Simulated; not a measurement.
# SiNHO (singlet): B2PLYP, RKS PBE0, RPA-PBE over vertical spin and charge gaps and displaced geometries, cc-pVDZ

Aim: run SiNHO (singlet) with these functionals over vertical spin and charge gaps and displaced geometries, and hold them against the top wave-function level at the same points.

Computed with an electronic-structure code, Gaussian basis. Level: cc-pVDZ, all electrons in the functionals, frozen cores in the correlation of double hybrids and RPA.

Plan: B2PLYP, RKS PBE0, RPA-PBE, at charge 0, singlet; charge 0, triplet; charge 1, doublet; displaced geometry v1; displaced geometry v2 (not every functional at every point).

18 further runs of the same task are left out: 1 for a known fault of the program, 4 that didn't finish, 13 set aside as unsound or not needed.

**1. What is computed**

The geometry is a PBE0/def2-TZVP stationary point (not a proven minimum).

4 atoms, charge 0, spin multiplicity 1.

Atoms are counted from 1 here; the program's logs count them from 0.

Bond lengths: N1–O2 1.335 Å, N1–H4 1.025 Å, O2–Si3 1.558 Å. Angles: O2–N1–H4 102.7°, N1–O2–Si3 169.5°.

No dispersion term is added.

The geometry shown and the zero of energy belong to the point charge 0, singlet. The yardstick, UCCSD(T), and other wave-function levels (R restricted, U unrestricted, valence and pair active spaces) come from earlier runs.

**2. B2PLYP, charge 0, singlet**

in.yaml

```yaml
crystal:
  periodic: [false, false, false]
  atoms:
    - {symbol: N, position_ang: [0.000000, -0.143210, 1.718396]}
    - {symbol: O, position_ang: [0.000000, 0.058390, 0.398268]}
    - {symbol: Si, position_ang: [0.000000, 0.009037, -1.158961]}
    - {symbol: H, position_ang: [0.000000, 0.811436, 2.092278]}
basis:
  gaussian: {orbitals: cc-pVDZ}
magnetization: {spin_polarized: true, initial_magnetization: 0}
hamiltonian: {xc: {name: B2PLYP}}
correlation: {electrons: outside_noble_gas}
```

The run is started by

```
$ dft run in.yaml --threads 1 --pin off --events-out ev --progress --plain --max-ram 2393MiB
```

Output:

```text
Functional definition: B2PLYP
  name "B2PLYP"
  cite "Grimme, J. Chem. Phys. 124, 034108 (2006) doi:10.1063/1.2148954"
  cite "Becke, Phys. Rev. A 38, 3098 (1988) doi:10.1103/PhysRevA.38.3098"
  cite "Lee, Yang & Parr, Phys. Rev. B 37, 785 (1988) doi:10.1103/PhysRevB.37.785"
  parameter a = 0.53
  parameter c = 0.27
  exchange = (1 - a)*b88_x + a*exact_x
  correlation = (1 - c)*lyp_c + c*(mp2_os + mp2_ss)
497 factors; integrals over basis functions are off by at most 1.6e-3 eV
mean field evaluation 1: about -11409.2476 eV, gradient 3.4e1 eV
mean field evaluation 2: about -11409.3073 eV, gradient 3.4e1 eV
mean field evaluation 4: about -11415.1233 eV, gradient 1.4e1 eV
mean field evaluation 8: about -11416.0921 eV, gradient 1.9e-1 eV
mean field evaluation 16: about -11416.0983 eV, gradient 4.9e-4 eV
mean field evaluation 32: about -11416.5233 eV, gradient 2.6e-6 eV
mean field evaluation 64: about -11416.5233 eV, gradient 1.3e-3 eV
mean field evaluation 96: about -11391.9837 eV, gradient 2.8e1 eV
mean field -11416.52331191 eV, -419.5494933151 hartree, gradient 2.6e-6 eV, S^2 0.723305; 8 other end points of the search recorded, 0 dependent functions left out
7 core orbitals not correlated: weight in the atoms' cores, before any rotation towards them, 1.000 or more for the frozen orbitals, at most 0.000 for the correlated occupied ones
reference -11416.52342554 eV, -419.5494974910 hartree; 8, 8 occupied and 36, 36 virtual orbitals, 497 factors
second order -13.72545188 eV of doubles, -0.00000000 eV of singles
Total energy: -11420.22929754 eV, -419.6856857753 hartree
```

It took 8 s on 1 thread of Arm Neoverse V2, shared host.

From the report: ⟨S²⟩ of the determinant 0.723 (pure singlet: 0.00). The determinant is far from a pure spin state, so its energy mixes those of several spin states (harmless only where they are near-degenerate, as at dissociation).

**3. B2PLYP, charge 0, triplet**

in.yaml: that of step 2 with these lines changed.

```diff
@@ -9,3 +9,3 @@
   gaussian: {orbitals: cc-pVDZ}
-magnetization: {spin_polarized: true, initial_magnetization: 0}
+magnetization: {spin_polarized: true, initial_magnetization: 2}
 hamiltonian: {xc: {name: B2PLYP}}
```

Same command.

Output:

```text
Functional definition: B2PLYP
  name "B2PLYP"
  cite "Grimme, J. Chem. Phys. 124, 034108 (2006) doi:10.1063/1.2148954"
  cite "Becke, Phys. Rev. A 38, 3098 (1988) doi:10.1103/PhysRevA.38.3098"
  cite "Lee, Yang & Parr, Phys. Rev. B 37, 785 (1988) doi:10.1103/PhysRevB.37.785"
  parameter a = 0.53
  parameter c = 0.27
  exchange = (1 - a)*b88_x + a*exact_x
  correlation = (1 - c)*lyp_c + c*(mp2_os + mp2_ss)
497 factors; integrals over basis functions are off by at most 1.6e-3 eV
mean field evaluation 1: about -11414.6223 eV, gradient 1.8e1 eV
mean field evaluation 2: about -11414.6792 eV, gradient 1.8e1 eV
mean field evaluation 4: about -11415.9766 eV, gradient 3.4e0 eV
mean field evaluation 8: about -11416.0366 eV, gradient 1.5e-1 eV
mean field evaluation 16: about -11416.0371 eV, gradient 2.7e-4 eV
mean field evaluation 32: about -11416.0362 eV, gradient 1.0e-2 eV
mean field -11416.03712384 eV, -419.5316262333 hartree, gradient 9.5e-10 eV, S^2 2.013683; 2 other end points of the search recorded, 0 dependent functions left out
7 core orbitals not correlated: weight in the atoms' cores, before any rotation towards them, 1.000 or more for the frozen orbitals, at most 0.000 for the correlated occupied ones
reference -11416.03723655 eV, -419.5316303753 hartree; 9, 7 occupied and 35, 37 virtual orbitals, 497 factors
second order -12.72515275 eV of doubles, -0.00000000 eV of singles
Total energy: -11419.47302779 eV, -419.6578933746 hartree
```

Run time: 7.5 s. Hardware: 1 thread of Arm Neoverse V2, shared host.

From the report: ⟨S²⟩ of the determinant 2.014 (pure triplet: 2.00).

From charge 0, singlet: +17.4 kcal/mol.

**4. B2PLYP, charge 1, doublet**

in.yaml: that of step 3 with these lines changed.

```diff
@@ -9,3 +9,4 @@
   gaussian: {orbitals: cc-pVDZ}
-magnetization: {spin_polarized: true, initial_magnetization: 2}
+total_charge: 1
+magnetization: {spin_polarized: true, initial_magnetization: 1}
 hamiltonian: {xc: {name: B2PLYP}}
```

Launched as before.

Output:

```text
Functional definition: B2PLYP
  name "B2PLYP"
  cite "Grimme, J. Chem. Phys. 124, 034108 (2006) doi:10.1063/1.2148954"
  cite "Becke, Phys. Rev. A 38, 3098 (1988) doi:10.1103/PhysRevA.38.3098"
  cite "Lee, Yang & Parr, Phys. Rev. B 37, 785 (1988) doi:10.1103/PhysRevB.37.785"
  parameter a = 0.53
  parameter c = 0.27
  exchange = (1 - a)*b88_x + a*exact_x
  correlation = (1 - c)*lyp_c + c*(mp2_os + mp2_ss)
496 factors; integrals over basis functions are off by at most 1.6e-3 eV
mean field evaluation 1: about -11380.7399 eV, gradient 6.4e1 eV
mean field evaluation 2: about -11380.8394 eV, gradient 6.3e1 eV
mean field evaluation 4: about -11405.0706 eV, gradient 3.1e1 eV
mean field evaluation 8: about -11409.8176 eV, gradient 6.3e-1 eV
mean field evaluation 16: about -11409.8472 eV, gradient 1.2e-2 eV
mean field evaluation 32: about -11399.1768 eV, gradient 1.9e1 eV
mean field evaluation 64: about -11367.8972 eV, gradient 3.7e1 eV
mean field -11409.84719772 eV, -419.3041506439 hartree, gradient 2.0e-6 eV, S^2 0.757015; 2 other end points of the search recorded, 0 dependent functions left out
7 core orbitals not correlated: weight in the atoms' cores, before any rotation towards them, 1.000 or more for the frozen orbitals, at most 0.000 for the correlated occupied ones
reference -11409.84730979 eV, -419.3041547623 hartree; 8, 7 occupied and 36, 37 virtual orbitals, 496 factors
second order -12.87769188 eV of doubles, -0.00000000 eV of singles
Total energy: -11413.32428659 eV, -419.4319313032 hartree
```

It took 4.2 s on 1 thread of Arm Neoverse V2, shared host.

From the report: ⟨S²⟩ of the determinant 0.757 (pure doublet: 0.75).

From charge 0, singlet: +159.2 kcal/mol.

**5. B2PLYP, displaced geometry v1**

in.yaml

```yaml
crystal:
  periodic: [false, false, false]
  atoms:
    - {symbol: N, position_ang: [0.002337, -0.328968, 0.978122]}
    - {symbol: O, position_ang: [0.001504, -0.143510, -0.353160]}
    - {symbol: Si, position_ang: [0.049468, -0.133553, -1.953002]}
    - {symbol: H, position_ang: [-0.053309, 0.606031, 1.328040]}
basis:
  gaussian: {orbitals: cc-pVDZ}
magnetization: {spin_polarized: true, initial_magnetization: 0}
hamiltonian: {xc: {name: B2PLYP}}
correlation: {electrons: outside_noble_gas}
```

Same command.

Output:

```text
Functional definition: B2PLYP
  name "B2PLYP"
  cite "Grimme, J. Chem. Phys. 124, 034108 (2006) doi:10.1063/1.2148954"
  cite "Becke, Phys. Rev. A 38, 3098 (1988) doi:10.1103/PhysRevA.38.3098"
  cite "Lee, Yang & Parr, Phys. Rev. B 37, 785 (1988) doi:10.1103/PhysRevB.37.785"
  parameter a = 0.53
  parameter c = 0.27
  exchange = (1 - a)*b88_x + a*exact_x
  correlation = (1 - c)*lyp_c + c*(mp2_os + mp2_ss)
497 factors; integrals over basis functions are off by at most 1.4e-3 eV
mean field evaluation 1: about -11408.7990 eV, gradient 3.5e1 eV
mean field evaluation 2: about -11408.7997 eV, gradient 3.5e1 eV
mean field evaluation 4: about -11415.0052 eV, gradient 1.5e1 eV
mean field evaluation 8: about -11416.0847 eV, gradient 1.7e-1 eV
mean field evaluation 16: about -11416.0849 eV, gradient 3.6e-4 eV
mean field evaluation 32: about -11414.0839 eV, gradient 2.1e1 eV
mean field evaluation 64: about -11416.5963 eV, gradient 8.2e-1 eV
mean field evaluation 96: about -11381.0137 eV, gradient 2.9e1 eV
mean field -11416.60578689 eV, -419.5525242147 hartree, gradient 1.7e-6 eV, S^2 0.764865; 7 other end points of the search recorded, 0 dependent functions left out
7 core orbitals not correlated: weight in the atoms' cores, before any rotation towards them, 1.000 or more for the frozen orbitals, at most 0.000 for the correlated occupied ones
reference -11416.60589832 eV, -419.5525283098 hartree; 8, 8 occupied and 36, 36 virtual orbitals, 497 factors
second order -13.66579042 eV of doubles, -0.00000000 eV of singles
Total energy: -11420.29566173 eV, -419.6881246143 hartree
```

It took 6 s on 1 thread of Arm Neoverse V2, shared host.

From the report: ⟨S²⟩ of the determinant 0.765 (pure singlet: 0.00). The determinant is far from a pure spin state, so its energy mixes those of several spin states (harmless only where they are near-degenerate, as at dissociation).

From charge 0, singlet: -1.5 kcal/mol.

**6. B2PLYP, displaced geometry v2**

in.yaml

```yaml
crystal:
  periodic: [false, false, false]
  atoms:
    - {symbol: N, position_ang: [0.086663, -0.132695, 1.713266]}
    - {symbol: O, position_ang: [-0.078211, 0.077279, 0.404732]}
    - {symbol: Si, position_ang: [-0.001591, -0.004498, -1.160677]}
    - {symbol: H, position_ang: [0.081517, 0.742632, 2.108776]}
basis:
  gaussian: {orbitals: cc-pVDZ}
magnetization: {spin_polarized: true, initial_magnetization: 0}
hamiltonian: {xc: {name: B2PLYP}}
correlation: {electrons: outside_noble_gas}
```

Same command.

Output:

```text
Functional definition: B2PLYP
  name "B2PLYP"
  cite "Grimme, J. Chem. Phys. 124, 034108 (2006) doi:10.1063/1.2148954"
  cite "Becke, Phys. Rev. A 38, 3098 (1988) doi:10.1103/PhysRevA.38.3098"
  cite "Lee, Yang & Parr, Phys. Rev. B 37, 785 (1988) doi:10.1103/PhysRevB.37.785"
  parameter a = 0.53
  parameter c = 0.27
  exchange = (1 - a)*b88_x + a*exact_x
  correlation = (1 - c)*lyp_c + c*(mp2_os + mp2_ss)
496 factors; integrals over basis functions are off by at most 1.3e-3 eV
mean field evaluation 1: about -11408.7934 eV, gradient 3.5e1 eV
mean field evaluation 2: about -11408.7933 eV, gradient 3.5e1 eV
mean field evaluation 4: about -11414.8495 eV, gradient 1.5e1 eV
mean field evaluation 8: about -11415.9584 eV, gradient 2.4e-1 eV
mean field evaluation 16: about -11415.9586 eV, gradient 5.1e-4 eV
mean field evaluation 32: about -11416.4361 eV, gradient 1.2e-5 eV
mean field evaluation 64: about -11416.4361 eV, gradient 6.0e-6 eV
mean field evaluation 96: about -11414.1636 eV, gradient 1.9e1 eV
mean field -11416.43605080 eV, -419.5462865286 hartree, gradient 2.8e-6 eV, S^2 0.751644; 7 other end points of the search recorded, 0 dependent functions left out
7 core orbitals not correlated: weight in the atoms' cores, before any rotation towards them, 1.000 or more for the frozen orbitals, at most 0.000 for the correlated occupied ones
reference -11416.43616038 eV, -419.5462905558 hartree; 8, 8 occupied and 36, 36 virtual orbitals, 496 factors
second order -13.56702109 eV of doubles, -0.00000000 eV of singles
Total energy: -11420.09925608 eV, -419.6809068396 hartree
```

Run time: 6 s. Hardware: 1 thread of Arm Neoverse V2, shared host.

From the report: ⟨S²⟩ of the determinant 0.752 (pure singlet: 0.00). The determinant is far from a pure spin state, so its energy mixes those of several spin states (harmless only where they are near-degenerate, as at dissociation).

From charge 0, singlet: +3.0 kcal/mol.

**7. RKS PBE0, charge 0, singlet**

in.yaml

```yaml
crystal:
  periodic: [false, false, false]
  atoms:
    - {symbol: N, position_ang: [0.000000, -0.143210, 1.718396]}
    - {symbol: O, position_ang: [0.000000, 0.058390, 0.398268]}
    - {symbol: Si, position_ang: [0.000000, 0.009037, -1.158961]}
    - {symbol: H, position_ang: [0.000000, 0.811436, 2.092278]}
basis:
  gaussian: {orbitals: cc-pVDZ}
hamiltonian: {xc: {name: PBE0}}
```

The command is unchanged.

Output:

```text
Functional definition: PBE0
  name "PBE0"
  cite "Adamo & Barone, J. Chem. Phys. 110, 6158 (1999) doi:10.1063/1.478522"
  cite "Perdew, Burke & Ernzerhof, Phys. Rev. Lett. 77, 3865 (1996) doi:10.1103/PhysRevLett.77.3865"
  parent pbe
  parameter a = 0.25
  parameter kappa = 0.804
  parameter beta = 0.06672455060314922
  exchange = (1 - a)*pbe_x(kappa = kappa, mu = beta*pi^2/3) + a*exact_x
  correlation = pbe_c(beta = beta)
497 factors; integrals over basis functions are off by at most 1.6e-3 eV
mean field evaluation 1: about -11410.8141 eV, gradient 5.6e1 eV
mean field evaluation 2: about -11303.4906 eV, gradient 1.7e2 eV
mean field evaluation 4: about -11417.0237 eV, gradient 3.3e1 eV
mean field evaluation 8: about -11419.6196 eV, gradient 3.4e-1 eV
mean field evaluation 16: about -11419.6206 eV, gradient 6.1e-5 eV
mean field -11419.62062578 eV, -419.6633175007 hartree, gradient 6.1e-5 eV, S^2 0.000000; 0 other end points of the search recorded, 0 dependent functions left out
reference -11419.62064438 eV, -419.6633181842 hartree; 15, 15 occupied and 36, 36 virtual orbitals, 497 factors
Total energy: -11419.62064438 eV, -419.6633181842 hartree
```

Wall time 0.72 s (1 thread of Arm Neoverse V2, shared host).

**8. RKS PBE0, displaced geometry v1**

in.yaml

```yaml
crystal:
  periodic: [false, false, false]
  atoms:
    - {symbol: N, position_ang: [0.002337, -0.328968, 0.978122]}
    - {symbol: O, position_ang: [0.001504, -0.143510, -0.353160]}
    - {symbol: Si, position_ang: [0.049468, -0.133553, -1.953002]}
    - {symbol: H, position_ang: [-0.053309, 0.606031, 1.328040]}
basis:
  gaussian: {orbitals: cc-pVDZ}
hamiltonian: {xc: {name: PBE0}}
```

Launched as before.

Output:

```text
Functional definition: PBE0
  name "PBE0"
  cite "Adamo & Barone, J. Chem. Phys. 110, 6158 (1999) doi:10.1063/1.478522"
  cite "Perdew, Burke & Ernzerhof, Phys. Rev. Lett. 77, 3865 (1996) doi:10.1103/PhysRevLett.77.3865"
  parent pbe
  parameter a = 0.25
  parameter kappa = 0.804
  parameter beta = 0.06672455060314922
  exchange = (1 - a)*pbe_x(kappa = kappa, mu = beta*pi^2/3) + a*exact_x
  correlation = pbe_c(beta = beta)
497 factors; integrals over basis functions are off by at most 1.4e-3 eV
mean field evaluation 1: about -11410.2811 eV, gradient 5.7e1 eV
mean field evaluation 2: about -11297.3095 eV, gradient 1.7e2 eV
mean field evaluation 4: about -11415.8899 eV, gradient 3.9e1 eV
mean field evaluation 8: about -11419.6319 eV, gradient 5.4e-1 eV
mean field evaluation 16: about -11419.6333 eV, gradient 8.8e-5 eV
mean field -11419.63332707 eV, -419.6637842645 hartree, gradient 8.8e-5 eV, S^2 0.000000; 0 other end points of the search recorded, 0 dependent functions left out
reference -11419.63334521 eV, -419.6637849311 hartree; 15, 15 occupied and 36, 36 virtual orbitals, 497 factors
Total energy: -11419.63334521 eV, -419.6637849311 hartree
```

Run time: 0.72 s. Hardware: 1 thread of Arm Neoverse V2, shared host.

From charge 0, singlet: -0.3 kcal/mol.

**9. RKS PBE0, displaced geometry v2**

in.yaml

```yaml
crystal:
  periodic: [false, false, false]
  atoms:
    - {symbol: N, position_ang: [0.086663, -0.132695, 1.713266]}
    - {symbol: O, position_ang: [-0.078211, 0.077279, 0.404732]}
    - {symbol: Si, position_ang: [-0.001591, -0.004498, -1.160677]}
    - {symbol: H, position_ang: [0.081517, 0.742632, 2.108776]}
basis:
  gaussian: {orbitals: cc-pVDZ}
hamiltonian: {xc: {name: PBE0}}
```

Launched as before.

Output:

```text
Functional definition: PBE0
  name "PBE0"
  cite "Adamo & Barone, J. Chem. Phys. 110, 6158 (1999) doi:10.1063/1.478522"
  cite "Perdew, Burke & Ernzerhof, Phys. Rev. Lett. 77, 3865 (1996) doi:10.1103/PhysRevLett.77.3865"
  parent pbe
  parameter a = 0.25
  parameter kappa = 0.804
  parameter beta = 0.06672455060314922
  exchange = (1 - a)*pbe_x(kappa = kappa, mu = beta*pi^2/3) + a*exact_x
  correlation = pbe_c(beta = beta)
496 factors; integrals over basis functions are off by at most 1.3e-3 eV
mean field evaluation 1: about -11410.2174 eV, gradient 5.7e1 eV
mean field evaluation 2: about -11300.1364 eV, gradient 1.7e2 eV
mean field evaluation 4: about -11416.5174 eV, gradient 3.5e1 eV
mean field evaluation 8: about -11419.4678 eV, gradient 3.9e-1 eV
mean field evaluation 16: about -11419.4679 eV, gradient 6.5e-5 eV
mean field -11419.46786798 eV, -419.6577037550 hartree, gradient 6.5e-5 eV, S^2 0.000000; 0 other end points of the search recorded, 0 dependent functions left out
reference -11419.46788600 eV, -419.6577044172 hartree; 15, 15 occupied and 36, 36 virtual orbitals, 496 factors
Total energy: -11419.46788600 eV, -419.6577044172 hartree
```

Run time: 0.72 s. Hardware: 1 thread of Arm Neoverse V2, shared host.

From charge 0, singlet: +3.5 kcal/mol.

**10. RPA-PBE, charge 0, singlet**

in.yaml

```yaml
crystal:
  periodic: [false, false, false]
  atoms:
    - {symbol: N, position_ang: [0.000000, -0.143210, 1.718396]}
    - {symbol: O, position_ang: [0.000000, 0.058390, 0.398268]}
    - {symbol: Si, position_ang: [0.000000, 0.009037, -1.158961]}
    - {symbol: H, position_ang: [0.000000, 0.811436, 2.092278]}
basis:
  gaussian: {orbitals: cc-pVDZ}
magnetization: {spin_polarized: true, initial_magnetization: 0}
hamiltonian: {xc: {name: PBE}}
correlation: {method: rpa, electrons: outside_noble_gas}
```

The command is unchanged.

Output:

```text
Functional definition: PBE
  name "PBE"
  cite "Perdew, Burke & Ernzerhof, Phys. Rev. Lett. 77, 3865 (1996) doi:10.1103/PhysRevLett.77.3865"
  parent pbe
  parameter kappa = 0.804
  parameter beta = 0.06672455060314922
  exchange = pbe_x(kappa = kappa, mu = beta*pi^2/3)
  correlation = pbe_c(beta = beta)
497 factors; integrals over basis functions are off by at most 1.6e-3 eV
mean field evaluation 1: about -11407.6754 eV, gradient 4.7e1 eV
mean field evaluation 2: about -11407.6719 eV, gradient 4.7e1 eV
mean field evaluation 4: about -11412.9508 eV, gradient 4.0e1 eV
mean field evaluation 8: about -11419.5126 eV, gradient 3.0e0 eV
mean field evaluation 16: about -11419.5643 eV, gradient 2.3e-4 eV
mean field evaluation 32: about -11412.3711 eV, gradient 9.2e-7 eV
mean field evaluation 64: about -11419.5605 eV, gradient 1.7e-1 eV
mean field evaluation 96: about -11419.5637 eV, gradient 1.4e-1 eV
mean field evaluation 128: about -11419.5251 eV, gradient 4.1e-1 eV
mean field evaluation 160: about -11419.2700 eV, gradient 3.1e0 eV
mean field -11419.56430165 eV, -419.6612476268 hartree, gradient 2.1e-6 eV, S^2 0.000000; 13 other end points of the search recorded, 0 dependent functions left out
7 core orbitals not correlated: weight in the atoms' cores, before any rotation towards them, 1.000 or more for the frozen orbitals, at most 0.000 for the correlated occupied ones
reference -11390.91294779 eV, -418.6083297932 hartree; 8, 8 occupied and 36, 36 virtual orbitals, 497 factors
Total energy: -11410.30541811 eV, -419.3209899326 hartree
```

Wall time 9.5 s (1 thread of Arm Neoverse V2, shared host).

From the report: ⟨S²⟩ of the determinant 0.000 (pure singlet: 0.00).

**11. RPA-PBE, charge 0, triplet**

in.yaml: that of step 10 with these lines changed.

```diff
@@ -9,3 +9,3 @@
   gaussian: {orbitals: cc-pVDZ}
-magnetization: {spin_polarized: true, initial_magnetization: 0}
+magnetization: {spin_polarized: true, initial_magnetization: 2}
 hamiltonian: {xc: {name: PBE}}
```

Same command.

Output:

```text
Functional definition: PBE
  name "PBE"
  cite "Perdew, Burke & Ernzerhof, Phys. Rev. Lett. 77, 3865 (1996) doi:10.1103/PhysRevLett.77.3865"
  parent pbe
  parameter kappa = 0.804
  parameter beta = 0.06672455060314922
  exchange = pbe_x(kappa = kappa, mu = beta*pi^2/3)
  correlation = pbe_c(beta = beta)
497 factors; integrals over basis functions are off by at most 1.6e-3 eV
mean field evaluation 1: about -11415.2814 eV, gradient 2.7e1 eV
mean field evaluation 2: about -11415.2779 eV, gradient 2.8e1 eV
mean field evaluation 4: about -11417.8655 eV, gradient 8.1e0 eV
mean field evaluation 8: about -11418.2743 eV, gradient 2.5e-1 eV
mean field evaluation 16: about -11418.2738 eV, gradient 9.1e-5 eV
mean field evaluation 32: about -11418.2452 eV, gradient 2.7e-1 eV
mean field evaluation 64: about -11418.2727 eV, gradient 3.4e-2 eV
mean field evaluation 96: about -11418.2134 eV, gradient 1.5e0 eV
mean field -11418.27382804 eV, -419.6138235966 hartree, gradient 2.2e-6 eV, S^2 2.005978; 6 other end points of the search recorded, 0 dependent functions left out
7 core orbitals not correlated: weight in the atoms' cores, before any rotation towards them, 1.000 or more for the frozen orbitals, at most 0.000 for the correlated occupied ones
reference -11392.08879503 eV, -418.6515413821 hartree; 9, 7 occupied and 35, 37 virtual orbitals, 497 factors
Total energy: -11409.21285208 eV, -419.2808388716 hartree
```

Wall time 7 s (1 thread of Arm Neoverse V2, shared host).

From the report: ⟨S²⟩ of the determinant 2.006 (pure triplet: 2.00).

From charge 0, singlet: +25.2 kcal/mol.

[end of part 1 of 2]
